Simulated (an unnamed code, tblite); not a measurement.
**The cluster Cu₂O₂+: spin states and exact exchange**

Aim: set other spin states of the cluster Cu₂O₂+ against its doublet, on many levels of theory.

Method: as each input shows; program: unnamed code, Gaussian basis.

Levels to be run: quartet, relaxed (GFN1-xTB, GFN2-xTB, PBE0-D4/def2-TZVP, PBE-D4/def2-TZVP, r2SCAN-D4/def2-TZVP, revPBE-D4/def2-TZVP, r2SCAN0-D4/def2-TZVP, HF/def2-TZVP, CAM-B3LYP-D4/def2-TZVP, B97M-V/def2-TZVP, PBE+5HF/def2-TZVP, PBE+10HF/def2-TZVP, PBE+15HF/def2-TZVP, PBE+35HF/def2-TZVP, PBE+50HF/def2-TZVP, HF/STO-3G, CCSD(T)/def2-TZVP, RPA/def2-TZVP); the doublet's energies come from earlier runs.

## 1. The relaxed structure

The geometry is that of the doublet, from an earlier relaxation (PBE-D4/def2-SVP). At that level it is the lowest of the isomers that a small search found.

4 atoms, charge 1, spin multiplicity 2.

Atoms are counted from 1 here; the program's logs count them from 0.

Bond lengths: Cu1–O3 1.822 Å, Cu1–O4 1.822 Å, Cu2–O3 1.822 Å, Cu2–O4 1.822 Å. Angles: O3–Cu1–O4 94.4°, O3–Cu2–O4 94.4°, Cu1–O3–Cu2 85.6°, Cu1–O4–Cu2 85.6°.

No spin-orbit coupling is included. The ion is computed in the gas phase, without counter-ions or solvent.

## 2. Relaxing the quartet

Contents of in.yaml:

```yaml
crystal:
  periodic: [false, false, false]
  atoms:
    - {symbol: Cu, position_ang: [0.747018, 0.769173, 0.619794]}
    - {symbol: Cu, position_ang: [-0.746805, -0.769354, -0.619896]}
    - {symbol: O, position_ang: [0.137515, 0.750810, -1.097457]}
    - {symbol: O, position_ang: [-0.137728, -0.750628, 1.097549]}
basis:
  gaussian: {orbitals: def2-SVP}
total_charge: 1
magnetization: {spin_polarized: true, initial_magnetization: 3}
hamiltonian: {xc: pbe, dispersion: d4}
scf: {omitted_lower_state_checks: [starts]}
output: {orbitals: {seedname: orbitals}}
relax: {f_tol: 0.02, max_steps: 100}
```

Launch:

```
> dft run in.yaml --threads 4 --pin off --events-out ev --progress --plain --max-ram 3916MiB
```

What it wrote (excerpt; [...] marks lines left out):

```text
Functional definition: PBE
  name "PBE"
  cite "Perdew, Burke & Ernzerhof, Phys. Rev. Lett. 77, 3865 (1996) doi:10.1103/PhysRevLett.77.3865"
  parent pbe
[...]
1054 factors; their error is unknown
[...]
mean field -93331.54474952 eV, -3429.8710071517 hartree, gradient 3.8e-6 eV, S^2 3.767096; 0 other end points of the search recorded, 0 dependent functions left out
[...]
reference -93331.54482096 eV, -3429.8710097769 hartree; 38, 35 occupied and 52, 55 virtual orbitals, 1054 factors
relax step   1: F+E_penalty+E_count = -93331.64179253 eV  Δ(F+E_penalty+E_count) = +0.000e0 eV  max|allowed force component| = 1.147e0 eV/Å  Δτ_max = 0.0000 Å  (63 SCF iters, accepted)
[...]
relax step   4: F+E_penalty+E_count = -93331.85550571 eV  Δ(F+E_penalty+E_count) = -8.932e-4 eV  max|allowed force component| = 6.181e-2 eV/Å  Δτ_max = 0.0161 Å  (59 SCF iters, accepted)
[...]
relax step   5: F+E_penalty+E_count = -93331.85585528 eV  Δ(F+E_penalty+E_count) = -3.496e-4 eV  max|allowed force component| = 1.251e-4 eV/Å  Δτ_max = 0.0047 Å  (58 SCF iters, accepted)
[...]
1054 factors; their error is unknown
mean field -93331.75833857 eV, -3429.8788564044 hartree, gradient 2.1e-5 eV, S^2 3.767984; 0 other end points of the search recorded, 0 dependent functions left out
[...]
reference -93331.75841401 eV, -3429.8788591770 hartree; 38, 35 occupied and 52, 55 virtual orbitals, 1054 factors
Total energy: -93331.85593072 eV, -3429.8824428500 hartree
Atom 0 at     0.830546     0.855398     0.689252 Å, force     0.000118     0.000125     0.000100 eV/Å
Atom 1 at    -0.830544    -0.855399    -0.689257 Å, force    -0.000124    -0.000125    -0.000100 eV/Å
Atom 2 at     0.129168     0.704625    -1.030123 Å, force     0.000001    -0.000015     0.000022 eV/Å
Atom 3 at    -0.129170    -0.704623     1.030119 Å, force     0.000006     0.000015    -0.000023 eV/Å
Dipole moment:     0.000002    -0.000001    -0.000001 e Å
Checks for a lower state left out: starts
```

It took 15 s on 4 threads of Intel Xeon Platinum 8488C, shared host.

Along the way:

```csv
step,energy from step 1 (eV),largest force component (eV/Å)
1,0.0000,1.1468
2,-0.1408,0.6407
3,-0.2128,0.1059
4,-0.2137,0.0618
5,-0.2141,0.0001
```

Close pairs (by a distance rule), those that changed most:

```csv
bond,before (Å),after (Å),change (Å)
Cu1–Cu2,2.477,2.754,+0.277
Cu1–O3,1.822,1.863,+0.041
Cu1–O4,1.822,1.863,+0.041
Cu2–O4,1.822,1.863,+0.041
Cu2–O3,1.822,1.863,+0.041
```

## 3. Quartet, first pass, PBE0-D4/def2-SVP

start.molden holds the orbitals of an earlier run on this state, given as this run's starting guess.

Contents of in.yaml:

```yaml
crystal:
  periodic: [false, false, false]
  atoms:
    - {symbol: Cu, position_ang: [0.830546, 0.855398, 0.689252]}
    - {symbol: Cu, position_ang: [-0.830544, -0.855399, -0.689257]}
    - {symbol: O, position_ang: [0.129168, 0.704625, -1.030123]}
    - {symbol: O, position_ang: [-0.129170, -0.704623, 1.030119]}
basis:
  gaussian: {orbitals: def2-SVP, initial_orbitals: start.molden}
total_charge: 1
magnetization: {spin_polarized: true, initial_magnetization: 3}
hamiltonian: {xc: pbe0, dispersion: d4}
output: {orbitals: {seedname: orbitals}}
```

Same command.

What it wrote (excerpt; [...] marks lines left out):

```text
Functional definition: PBE0
  name "PBE0"
  cite "Adamo & Barone, J. Chem. Phys. 110, 6158 (1999) doi:10.1063/1.478522"
  cite "Perdew, Burke & Ernzerhof, Phys. Rev. Lett. 77, 3865 (1996) doi:10.1103/PhysRevLett.77.3865"
  parent pbe
[...]
949 factors; integrals over basis functions are off by at most 7.8e-4 eV
[...]
mean field -93330.98000841 eV, -3429.8502532986 hartree, gradient 2.2e-6 eV, S^2 3.782567; 10 other end points of the search recorded, 0 dependent functions left out
reference -93330.98007478 eV, -3429.8502557376 hartree; 38, 35 occupied and 52, 55 virtual orbitals, 949 factors
Total energy: -93331.06104829 eV, -3429.8532314594 hartree
```

Wall time 15 s (4 threads of Intel Xeon Platinum 8488C, shared host).

Report: HOMO -12.92 eV, LUMO -10.05 eV (over both spins); ⟨S²⟩ 3.783 (pure: 3.75); the next solution that the search met lies 0.073 eV higher.

## 4. Quartet, GFN1-xTB

Tight binding, by tblite at 300 K electronic temperature and without a spin-polarisation term:

```python
tblite.interface.Calculator('GFN1-xTB', numbers, positions, charge=1, uhf=3).singlepoint()
```

Energy -483.3865 eV.

## 5. Quartet, GFN2-xTB

Tight binding, by tblite at 300 K electronic temperature and without a spin-polarisation term:

```python
tblite.interface.Calculator('GFN2-xTB', numbers, positions, charge=1, uhf=3).singlepoint()
```

Energy -415.1212 eV.

## 6. Quartet, PBE0-D4/def2-TZVP

in.yaml: that of step 3 with these lines changed.

```diff
@@ -8,3 +8,3 @@
 basis:
-  gaussian: {orbitals: def2-SVP, initial_orbitals: start.molden}
+  gaussian: {orbitals: def2-TZVP, initial_orbitals: start.molden}
 total_charge: 1
@@ -12,2 +12,3 @@
 hamiltonian: {xc: pbe0, dispersion: d4}
+scf: {omitted_lower_state_checks: [starts]}
 output: {orbitals: {seedname: orbitals}}
```

Launched as before.

What it wrote (excerpt; [...] marks lines left out):

```text
Functional definition: PBE0
  name "PBE0"
  cite "Adamo & Barone, J. Chem. Phys. 110, 6158 (1999) doi:10.1063/1.478522"
  cite "Perdew, Burke & Ernzerhof, Phys. Rev. Lett. 77, 3865 (1996) doi:10.1103/PhysRevLett.77.3865"
  parent pbe
[...]
1346 factors; integrals over basis functions are off by at most 8.5e-4 eV
[...]
mean field -93348.83849735 eV, -3430.5065406622 hartree, gradient 5.7e-6 eV, S^2 3.787108; 0 other end points of the search recorded, 0 dependent functions left out
reference -93348.83854220 eV, -3430.5065423105 hartree; 38, 35 occupied and 114, 117 virtual orbitals, 1346 factors
Total energy: -93348.91951572 eV, -3430.5095180323 hartree
Checks for a lower state left out: starts
```

Wall time 6.5 s (4 threads of Intel Xeon Platinum 8488C, shared host); peak memory 0.63 GiB.

Report: HOMO -13.09 eV, LUMO -10.16 eV (over both spins); ⟨S²⟩ 3.787 (pure: 3.75).

## 7. Quartet, PBE-D4/def2-TZVP

in.yaml: that of step 6 with these lines changed.

```diff
@@ -11,3 +11,3 @@
 magnetization: {spin_polarized: true, initial_magnetization: 3}
-hamiltonian: {xc: pbe0, dispersion: d4}
+hamiltonian: {xc: pbe, dispersion: d4}
 scf: {omitted_lower_state_checks: [starts]}
```

Launched as before.

What it wrote:

```text
Functional definition: PBE
  name "PBE"
  cite "Perdew, Burke & Ernzerhof, Phys. Rev. Lett. 77, 3865 (1996) doi:10.1103/PhysRevLett.77.3865"
  parent pbe
  parameter kappa = 0.804
  parameter beta = 0.06672455060314922
  exchange = pbe_x(kappa = kappa, mu = beta*pi^2/3)
  correlation = pbe_c(beta = beta)
these checks for a lower state are left out or cut short: starts
1208 factors; their error is unknown
mean field evaluation 1: about -93349.4464 eV, gradient 8.9e0 eV
mean field evaluation 2: about -93349.9579 eV, gradient 1.7e0 eV
mean field evaluation 4: about -93350.0579 eV, gradient 1.3e-1 eV
mean field evaluation 8: about -93350.0085 eV, gradient 9.0e-6 eV
mean field evaluation 16: about -93350.0085 eV, gradient 4.0e-6 eV
mean field -93350.00850125 eV, -3430.5495375126 hartree, gradient 4.0e-6 eV, S^2 3.769777; 0 other end points of the search recorded, 0 dependent functions left out
reference -93350.00856201 eV, -3430.5495397456 hartree; 38, 35 occupied and 114, 117 virtual orbitals, 1208 factors
Total energy: -93350.10607872 eV, -3430.5531234186 hartree
Checks for a lower state left out: starts
```

It took 2.2 s on 4 threads of Intel Xeon Platinum 8488C, shared host.

Report: HOMO -12.12 eV, LUMO -11.68 eV (over both spins); ⟨S²⟩ 3.770 (pure: 3.75).

## 8. Quartet, r2SCAN-D4/def2-TZVP

in.yaml: that of step 7 with these lines changed.

```diff
@@ -11,3 +11,3 @@
 magnetization: {spin_polarized: true, initial_magnetization: 3}
-hamiltonian: {xc: pbe, dispersion: d4}
+hamiltonian: {xc: r2scan, dispersion: d4}
 scf: {omitted_lower_state_checks: [starts]}
```

The command is unchanged.

What it wrote (excerpt; [...] marks lines left out):

```text
Functional definition: r2SCAN
  name "r2SCAN"
  cite "Furness, Kaplan, Ning, Perdew & Sun, J. Phys. Chem. Lett. 11, 8208 (2020) doi:10.1021/acs.jpclett.0c02405"
  cite "Furness, Kaplan, Ning, Perdew & Sun, J. Phys. Chem. Lett. 11, 9248 (2020) doi:10.1021/acs.jpclett.0c03077"
  parent r2scan
[...]
1208 factors; their error is unknown
[...]
mean field -93364.71045594 eV, -3431.0898243820 hartree, gradient 9.5e-6 eV, S^2 3.791134; 0 other end points of the search recorded, 0 dependent functions left out
reference -93364.71048195 eV, -3431.0898253378 hartree; 38, 35 occupied and 114, 117 virtual orbitals, 1208 factors
Total energy: -93364.72970227 eV, -3431.0905316718 hartree
Checks for a lower state left out: starts
```

Wall time 9 s (4 threads of Intel Xeon Platinum 8488C, shared host).

From the report: HOMO -12.03 eV, LUMO -11.37 eV (over both spins); ⟨S²⟩ 3.791 (pure: 3.75).

## 9. Quartet, revPBE-D4/def2-TZVP

in.yaml: that of step 8 with these lines changed.

```diff
@@ -11,3 +11,3 @@
 magnetization: {spin_polarized: true, initial_magnetization: 3}
-hamiltonian: {xc: r2scan, dispersion: d4}
+hamiltonian: {xc: {name: revPBE}, dispersion: d4}
 scf: {omitted_lower_state_checks: [starts]}
```

Same command.

What it wrote:

```text
Functional definition: revPBE
  name "revPBE"
  cite "Zhang & Yang, Phys. Rev. Lett. 80, 890 (1998) doi:10.1103/PhysRevLett.80.890"
  cite "Perdew, Burke & Ernzerhof, Phys. Rev. Lett. 77, 3865 (1996) doi:10.1103/PhysRevLett.77.3865"
  parameter kappa = 1.245
  parameter beta = 0.06672455060314922
  exchange = pbe_x(kappa = kappa, mu = beta*pi^2/3)
  correlation = pbe_c(beta = beta)
these checks for a lower state are left out or cut short: starts
1208 factors; their error is unknown
mean field evaluation 1: about -93360.2227 eV, gradient 8.4e0 eV
mean field evaluation 2: about -93360.6752 eV, gradient 1.7e0 eV
mean field evaluation 4: about -93360.7712 eV, gradient 1.2e-1 eV
mean field evaluation 8: about -93360.7217 eV, gradient 1.0e-5 eV
mean field evaluation 16: about -93360.7217 eV, gradient 3.9e-6 eV
mean field -93360.72169314 eV, -3430.9432400527 hartree, gradient 3.9e-6 eV, S^2 3.771382; 0 other end points of the search recorded, 0 dependent functions left out
reference -93360.72176667 eV, -3430.9432427552 hartree; 38, 35 occupied and 114, 117 virtual orbitals, 1208 factors
Total energy: -93360.99301429 eV, -3430.9532109211 hartree
Checks for a lower state left out: starts
```

It took 2.2 s on 4 threads of Intel Xeon Platinum 8488C, shared host.

From the report: HOMO -11.98 eV, LUMO -11.51 eV (over both spins); ⟨S²⟩ 3.771 (pure: 3.75).

## 10. Quartet, r2SCAN0-D4/def2-TZVP

in.yaml: that of step 9 with these lines changed.

```diff
@@ -11,3 +11,3 @@
 magnetization: {spin_polarized: true, initial_magnetization: 3}
-hamiltonian: {xc: {name: revPBE}, dispersion: d4}
+hamiltonian: {xc: {name: r2SCAN0}, dispersion: d4}
 scf: {omitted_lower_state_checks: [starts]}
```

Same command.

What it wrote (excerpt; [...] marks lines left out):

```text
Functional definition: r2SCAN0
  name "r2SCAN0"
  cite "Bursch, Neugebauer, Ehlert & Grimme, J. Chem. Phys. 156, 134105 (2022) doi:10.1063/5.0086040"
  cite "Furness, Kaplan, Ning, Perdew & Sun, J. Phys. Chem. Lett. 11, 8208 (2020) doi:10.1021/acs.jpclett.0c02405"
  cite "Furness, Kaplan, Ning, Perdew & Sun, J. Phys. Chem. Lett. 11, 9248 (2020) doi:10.1021/acs.jpclett.0c03077"
  parent r2scan
[...]
1346 factors; integrals over basis functions are off by at most 8.5e-4 eV
[...]
mean field -93360.50127872 eV, -3430.9351399723 hartree, gradient 5.8e-6 eV, S^2 3.796765; 0 other end points of the search recorded, 0 dependent functions left out
reference -93360.50129814 eV, -3430.9351406862 hartree; 38, 35 occupied and 114, 117 virtual orbitals, 1346 factors
Total energy: -93360.52533065 eV, -3430.9360238643 hartree
Checks for a lower state left out: starts
```

It took 7 s on 4 threads of Intel Xeon Platinum 8488C, shared host; peak memory 0.64 GiB.

Report: HOMO -13.18 eV, LUMO -9.87 eV (over both spins); ⟨S²⟩ 3.797 (pure: 3.75).

## 11. Quartet, HF/def2-TZVP

in.yaml: that of step 10 with these lines changed.

```diff
@@ -11,3 +11,3 @@
 magnetization: {spin_polarized: true, initial_magnetization: 3}
-hamiltonian: {xc: {name: r2SCAN0}, dispersion: d4}
+hamiltonian: {xc: hf}
 scf: {omitted_lower_state_checks: [starts]}
```

Launched as before.

What it wrote:

```text
Functional definition: HF
  name "HF"
  cite "Fock, Z. Phys. 61, 126 (1930) doi:10.1007/BF01340294"
  parent pbe
  exchange = exact_x
  correlation = 0
these checks for a lower state are left out or cut short: starts
1346 factors; integrals over basis functions are off by at most 8.5e-4 eV
mean field evaluation 1: about -93259.2440 eV, gradient 2.5e1 eV
mean field evaluation 2: about -93262.0907 eV, gradient 4.2e0 eV
mean field evaluation 4: about -93262.7720 eV, gradient 2.5e0 eV
mean field evaluation 8: about -93262.8686 eV, gradient 6.0e-5 eV
mean field evaluation 16: about -93262.8686 eV, gradient 1.6e-5 eV
mean field -93262.86859603 eV, -3427.3472050611 hartree, gradient 1.4e-5 eV, S^2 3.779720; 0 other end points of the search recorded, 0 dependent functions left out
reference -93262.86859603 eV, -3427.3472050611 hartree; 38, 35 occupied and 114, 117 virtual orbitals, 1346 factors
Total energy: -93262.86859603 eV, -3427.3472050611 hartree
Checks for a lower state left out: starts
```

Run time: 3.9 s. Hardware: 4 threads of Intel Xeon Platinum 8488C, shared host.

HOMO -14.84 eV, LUMO -5.40 eV (over both spins); ⟨S²⟩ 3.780 (pure: 3.75).

## 12. Quartet, CAM-B3LYP-D4/def2-TZVP

in.yaml: that of step 11 with these lines changed.

```diff
@@ -11,3 +11,3 @@
 magnetization: {spin_polarized: true, initial_magnetization: 3}
-hamiltonian: {xc: hf}
+hamiltonian: {xc: {name: CAM-B3LYP}, dispersion: d4}
 scf: {omitted_lower_state_checks: [starts]}
```

Same command.

What it wrote (excerpt; [...] marks lines left out):

```text
Functional definition: CAM-B3LYP
  name "CAM-B3LYP"
  cite "Yanai, Tew & Handy, Chem. Phys. Lett. 393, 51 (2004) doi:10.1016/j.cplett.2004.06.011"
  cite "Iikura, Tsuneda, Yanai & Hirao, J. Chem. Phys. 115, 3540 (2001) doi:10.1063/1.1383587"
  cite "Becke, Phys. Rev. A 38, 3098 (1988) doi:10.1103/PhysRevA.38.3098"
  cite "Lee, Yang & Parr, Phys. Rev. B 37, 785 (1988) doi:10.1103/PhysRevB.37.785"
  cite "Vosko, Wilk & Nusair, Can. J. Phys. 58, 1200 (1980) doi:10.1139/p80-159"
[...]
  # Exact exchange under (alpha + beta erf(omega r))/r, Becke's under what is left of 1/r.
[...]
1346 factors; integrals over basis functions are off by at most 8.5e-4 eV
233 factors; integrals over basis functions are off by at most 2.6e-5 eV
[...]
mean field -93370.65997753 eV, -3431.3084652678 hartree, gradient 7.7e-6 eV, S^2 3.784596; 0 other end points of the search recorded, 0 dependent functions left out
reference -93370.66009876 eV, -3431.3084697229 hartree; 38, 35 occupied and 114, 117 virtual orbitals, 1346 factors
Total energy: -93370.74353984 eV, -3431.3115361261 hartree
Checks for a lower state left out: starts
```

Run time: 8 s. Hardware: 4 threads of Intel Xeon Platinum 8488C, shared host; peak memory 0.7 GiB.

From the report: HOMO -14.71 eV, LUMO -9.22 eV (over both spins); ⟨S²⟩ 3.785 (pure: 3.75).

## 13. Quartet, B97M-V/def2-TZVP

in.yaml: that of step 12 with these lines changed.

```diff
@@ -11,3 +11,3 @@
 magnetization: {spin_polarized: true, initial_magnetization: 3}
-hamiltonian: {xc: {name: CAM-B3LYP}, dispersion: d4}
+hamiltonian: {xc: {name: B97M-V}}
 scf: {omitted_lower_state_checks: [starts]}
```

The command is unchanged.

What it wrote (excerpt; [...] marks lines left out):

```text
Functional definition: B97M-V
  name "B97M-V"
  cite "Mardirossian & Head-Gordon, J. Chem. Phys. 142, 074111 (2015) doi:10.1063/1.4907719"
  cite "Becke, J. Chem. Phys. 107, 8554 (1997) doi:10.1063/1.475007"
  cite "Vydrov & Van Voorhis, J. Chem. Phys. 133, 244103 (2010) doi:10.1063/1.3521275"
  # Of w^i u^j: cxij and so on, Table III.
[...]
  gx(w, u) = cx00 + cx01*u + cx02*u^2 + (cx10 + cx11*u)*w
  gss(w, u) = css00 + css02*u^2 + css10*w + (css32*w^3 + css42*w^4)*u^2
  gos(w, u) = cos00 + cos01*u + cos03*u^3 + cos10*w + cos32*w^3*u^2
[...]
      + integral(e_c_pw_mod_opposite_spin*gos(b97_w_opposite, b97_u_opposite)) + vv10(b, c)
[...]
1208 factors; their error is unknown
[...]
mean field -93347.24567757 eV, -3430.4480056152 hartree, gradient 2.5e-6 eV, S^2 3.785613; 0 other end points of the search recorded, 0 dependent functions left out
reference -93347.24576507 eV, -3430.4480088307 hartree; 38, 35 occupied and 114, 117 virtual orbitals, 1208 factors
Total energy: -93347.24576507 eV, -3430.4480088307 hartree
Checks for a lower state left out: starts
```

Wall time 18 s (4 threads of Intel Xeon Platinum 8488C, shared host); peak memory 0.62 GiB.

Report: HOMO -12.04 eV, LUMO -11.33 eV (over both spins); ⟨S²⟩ 3.786 (pure: 3.75).

## 14. Quartet, PBE+5HF/def2-TZVP

in.yaml: that of step 13 with these lines changed.

```diff
@@ -11,3 +11,3 @@
 magnetization: {spin_polarized: true, initial_magnetization: 3}
-hamiltonian: {xc: {name: B97M-V}}
+hamiltonian: {xc: {text: "exchange = 0.95*pbe_x + 0.05*exact_x\ncorrelation = pbe_c"}}
 scf: {omitted_lower_state_checks: [starts]}
```

The command is unchanged.

What it wrote:

```text
Functional definition: unnamed
  exchange = 0.95*pbe_x + 0.05*exact_x
  correlation = pbe_c
these checks for a lower state are left out or cut short: starts
1208 factors; their error is unknown
mean field evaluation 1: about -93349.3059 eV, gradient 7.1e0 eV
mean field evaluation 2: about -93349.6419 eV, gradient 1.3e0 eV
mean field evaluation 4: about -93349.7231 eV, gradient 1.3e-1 eV
mean field evaluation 8: about -93349.7022 eV, gradient 1.3e-5 eV
mean field evaluation 16: about -93349.7022 eV, gradient 3.9e-6 eV
mean field -93349.70219038 eV, -3430.5382807956 hartree, gradient 3.9e-6 eV, S^2 3.775196; 0 other end points of the search recorded, 0 dependent functions left out
reference -93349.70224820 eV, -3430.5382829206 hartree; 38, 35 occupied and 114, 117 virtual orbitals, 1208 factors
Total energy: -93349.70224820 eV, -3430.5382829206 hartree
Checks for a lower state left out: starts
```

It took 4.1 s on 4 threads of Intel Xeon Platinum 8488C, shared host; peak memory 0.58 GiB.

HOMO -12.31 eV, LUMO -11.42 eV (over both spins); ⟨S²⟩ 3.775 (pure: 3.75).

## 15. Quartet, PBE+10HF/def2-TZVP

in.yaml: that of step 14 with these lines changed.

```diff
@@ -11,3 +11,3 @@
 magnetization: {spin_polarized: true, initial_magnetization: 3}
-hamiltonian: {xc: {text: "exchange = 0.95*pbe_x + 0.05*exact_x\ncorrelation = pbe_c"}}
+hamiltonian: {xc: {text: "exchange = 0.90*pbe_x + 0.10*exact_x\ncorrelation = pbe_c"}}
 scf: {omitted_lower_state_checks: [starts]}
```

Launched as before.

What it wrote:

```text
Functional definition: unnamed
  exchange = 0.90*pbe_x + 0.10*exact_x
  correlation = pbe_c
these checks for a lower state are left out or cut short: starts
1248 factors; their error is unknown
mean field evaluation 1: about -93349.1654 eV, gradient 5.3e0 eV
mean field evaluation 2: about -93349.3620 eV, gradient 7.6e-1 eV
mean field evaluation 4: about -93349.4164 eV, gradient 1.7e-1 eV
mean field evaluation 8: about -93349.4246 eV, gradient 1.9e-4 eV
mean field -93349.42455229 eV, -3430.5280777841 hartree, gradient 4.1e-6 eV, S^2 3.781057; 0 other end points of the search recorded, 0 dependent functions left out
reference -93349.42460716 eV, -3430.5280798004 hartree; 38, 35 occupied and 114, 117 virtual orbitals, 1248 factors
Total energy: -93349.42460716 eV, -3430.5280798004 hartree
Checks for a lower state left out: starts
```

Run time: 5.5 s. Hardware: 4 threads of Intel Xeon Platinum 8488C, shared host; peak memory 0.62 GiB.

Report: HOMO -12.47 eV, LUMO -11.15 eV (over both spins); ⟨S²⟩ 3.781 (pure: 3.75).

[end of part 1 of 2]
